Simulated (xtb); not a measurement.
xtb input (GFN2-xTB):

```bash
xtb mol.xyz --gfn 2 --ohess tight --chrg 0 --uhf 1
```
mol.xyz:
```
7

C     -0.03780714     0.49782512    -0.01129186
O      0.15716484     1.68488963     0.00427436
O     -1.25906010    -0.04927672    -0.02762880
H     -1.88621675     0.72215558     0.01661452
C      1.06786501    -0.56878168     0.02058615
H      0.99376500    -1.19394248     0.87067098
H      0.97976796    -1.20614589    -0.87494676
```

Output:

```
-----------------------------------------------------------
     |                   =====================                   |
     |                           x T B                           |
     |                   =====================                   |
     |                         S. Grimme                         |
     |          Mulliken Center for Theoretical Chemistry        |
     |                    University of Bonn                     |
      -----------------------------------------------------------

   xtb is free software: you can redistribute it and/or modify it under
   the terms of the GNU Lesser General Public License as published by
   the Free Software Foundation, either version 3 of the License, or
   (at your option) any later version.

   xtb is distributed in the hope that it will be useful,
   but WITHOUT ANY WARRANTY; without even the implied warranty of
   MERCHANTABILITY or FITNESS FOR A PARTICULAR PURPOSE.  See the
   GNU Lesser General Public License for more details.

   Cite this work as:
   * C. Bannwarth, E. Caldeweyher, S. Ehlert, A. Hansen, P. Pracht,
     J. Seibert, S. Spicher, S. Grimme, WIREs Comput. Mol. Sci., 2020, 11,
     e01493. DOI: 10.1002/wcms.1493

   for GFN2-xTB:
   * C. Bannwarth, S. Ehlert and S. Grimme., J. Chem. Theory Comput., 2019,
     15, 1652-1671. DOI: 10.1021/acs.jctc.8b01176
   for GFN1-xTB:
   * S. Grimme, C. Bannwarth, P. Shushkov, J. Chem. Theory Comput., 2017,
     13, 1989-2009. DOI: 10.1021/acs.jctc.7b00118
   for GFN0-xTB:
   * P. Pracht, E. Caldeweyher, S. Ehlert, S. Grimme, ChemRxiv, 2019, preprint.
     DOI: 10.26434/chemrxiv.8326202.v1
   for GFN-FF:
   * S. Spicher and S. Grimme, Angew. Chem. Int. Ed., 2020, 59, 15665-15673.
     DOI: 10.1002/anie.202004239

   for ALPB and GBSA implicit solvation:
   * S. Ehlert, M. Stahn, S. Spicher, S. Grimme, J. Chem. Theory Comput.,
     2021, 17, 4250-4261. DOI: 10.1021/acs.jctc.1c00471

   for ddCOSMO and CPCM-X implicit solvation:
   * M. Stahn, S. Ehlert, S. Grimme, J. Phys. Chem. A,
     2023, XX, XXXX-XXXX. DOI: 10.1021/acs.jpca.3c04382

   for DFT-D4:
   * E. Caldeweyher, C. Bannwarth and S. Grimme, J. Chem. Phys., 2017,
     147, 034112. DOI: 10.1063/1.4993215
   * E. Caldeweyher, S. Ehlert, A. Hansen, H. Neugebauer, S. Spicher,
     C. Bannwarth and S. Grimme, J. Chem. Phys., 2019, 150, 154122.
     DOI: 10.1063/1.5090222
   * E. Caldeweyher, J.-M. Mewes, S. Ehlert and S. Grimme, Phys. Chem. Chem. Phys.
     2020, 22, 8499-8512. DOI: 10.1039/D0CP00502A

   for sTDA-xTB:
   * S. Grimme and C. Bannwarth, J. Chem. Phys., 2016, 145, 054103.
     DOI: 10.1063/1.4959605

   in the mass-spec context:
   * V. Asgeirsson, C. Bauer and S. Grimme, Chem. Sci., 2017, 8, 4879.
[...]
   center of mass at/Å    :       -0.1621596       0.3307856      -0.0852272
  moments of inertia/u·Å² :        0.4297672E+02   0.4712841E+02   0.9010509E+02
rotational constants/cm⁻¹ :        0.3922504E+00   0.3576958E+00   0.1870886E+00

 * 6 selected distances

     #   Z          #   Z                                           value/Å
     1   6 C        2   8 O                                       1.2190915
     1   6 C        3   8 O                                       1.3521035
     3   8 O        4   1 H                                       0.9688206 (min)
     1   6 C        5   6 C                                       1.4250985 (max)
     5   6 C        6   1 H                                       1.0733354
     5   6 C        7   1 H                                       1.0732002

 * 4 distinct bonds (by element types)

   Z      Z             #   av. dist./Å        max./Å        min./Å
   1 H    6 C           2     1.0732678     1.0733354     1.0732002
   6 C    6 C           1     1.4250985     1.4250985     1.4250985
   1 H    8 O           1     0.9688206     0.9688206     0.9688206
   6 C    8 O           2     1.2855975     1.3521035     1.2190915

           -------------------------------------------------
          |               Frequency Printout                |
           -------------------------------------------------
 projected vibrational frequencies (cm⁻¹)
eigval :       -0.00    -0.00     0.00     0.00     0.00     0.00
Molecule has the following symmetry elements: (sigma)
It seems to be the Cs point group
eigval :      334.66   395.69   517.15   554.87   615.55   739.97
eigval :      915.86   972.16  1139.99  1253.86  1359.30  1625.25
eigval :     3129.93  3193.00  3475.75
 reduced masses (amu)
   1: 12.21   2: 14.20   3: 14.47   4: 14.52   5: 12.96   6: 10.90   7:  1.87   8:  9.66
   9:  4.83  10: 12.44  11:  4.83  12:  8.21  13:  8.47  14:  8.87  15:  7.03  16:  7.19
  17:  5.87  18: 13.13  19:  1.43  20:  2.17  21:  1.85
 IR intensities (km·mol⁻¹)
   1:  1.58   2:  0.20   3:  0.67   4:  2.00   5:  0.41   6:  1.14   7:  1.15   8:  5.80
   9: 63.34  10: 46.11  11: 94.75  12:122.43  13: 26.61  14:  2.88  15:226.00  16: 89.74
  17: 73.40  18:276.78  19:  1.99  20:  1.68  21: 42.29
 Raman intensities (Ä⁴*amu⁻¹)
   1:  0.00   2:  0.00   3:  0.00   4:  0.00   5:  0.00   6:  0.00   7:  0.00   8:  0.00
   9:  0.00  10:  0.00  11:  0.00  12:  0.00  13:  0.00  14:  0.00  15:  0.00  16:  0.00
  17:  0.00  18:  0.00  19:  0.00  20:  0.00  21:  0.00
 output can be read by thermo (or use thermo option).
 writing <g98.out> molden fake output.
 recommended (thermochemical) frequency scaling factor: 1.0
           -------------------------------------------------
          |             Thermodynamic Functions             |
           -------------------------------------------------

cs  symmetry found (for desy threshold:  0.10E+00) used in thermo

          ...................................................
          :                      SETUP                      :
          :.................................................:
          :  # frequencies                          15      :
          :  # imaginary freq.                       0      :
          :  linear?                             false      :
          :  only rotor calc.                    false      :
          :  symmetry                               cs      :
          :  rotational number                       1      :
          :  scaling factor                  1.0000000      :
          :  rotor cutoff                   50.0000000 cm⁻¹ :
          :  imag. cutoff                  -20.0000000 cm⁻¹ :
          :.................................................:

    mode    ω/cm⁻¹     T·S(HO)/kcal·mol⁻¹    T·S(FR)/kcal·mol⁻¹   T·S(vib)
   ------------------------------------------------------------------------
   ------------------------------------------------------------------------

   temp. (K)  partition function   enthalpy   heat capacity  entropy
                                   cal/mol     cal/K/mol   cal/K/mol   J/K/mol
 298.15  VIB   1.92                  927.474      8.657      4.403
         ROT  0.326E+05              888.752      2.981     23.635
         INT  0.625E+05             1816.226     11.638     28.038
         TR   0.439E+27             1481.254      4.968     38.130
         TOT                        3297.4804    16.6061    66.1681   276.8473

       T/K    H(0)-H(T)+PV         H(T)/Eh          T*S/Eh         G(T)/Eh
   ------------------------------------------------------------------------
    298.15    0.525487E-02    0.513262E-01    0.314386E-01    0.198876E-01
   ------------------------------------------------------------------------

         :::::::::::::::::::::::::::::::::::::::::::::::::::::
         ::                  THERMODYNAMIC                  ::
         :::::::::::::::::::::::::::::::::::::::::::::::::::::
         :: total free energy         -13.848045151843 Eh   ::
         ::.................................................::
         :: total energy              -13.867932786382 Eh   ::
         :: zero point energy           0.046071363198 Eh   ::
         :: G(RRHO) w/o ZPVE           -0.026183728658 Eh   ::
         :: G(RRHO) contrib.            0.019887634540 Eh   ::
         :::::::::::::::::::::::::::::::::::::::::::::::::::::

optimized geometry written to: xtbopt.xyz

           -------------------------------------------------
          | TOTAL ENERGY              -13.867932786382 Eh   |
          | TOTAL ENTHALPY            -13.816606553710 Eh   |
          | TOTAL FREE ENERGY         -13.848045151843 Eh   |
Note: The following floating-point exceptions are signalling: IEEE_UNDERFLOW_FLAG IEEE_DENORMAL
normal termination of xtb
          | GRADIENT NORM               0.000336607274 Eh/α |
          | HOMO-LUMO GAP               5.300701694154 eV   |
           -------------------------------------------------

------------------------------------------------------------------------
------------------------------------------------------------------------
 total:
 SCF:
 ANC optimizer:
 analytical hessian:
```
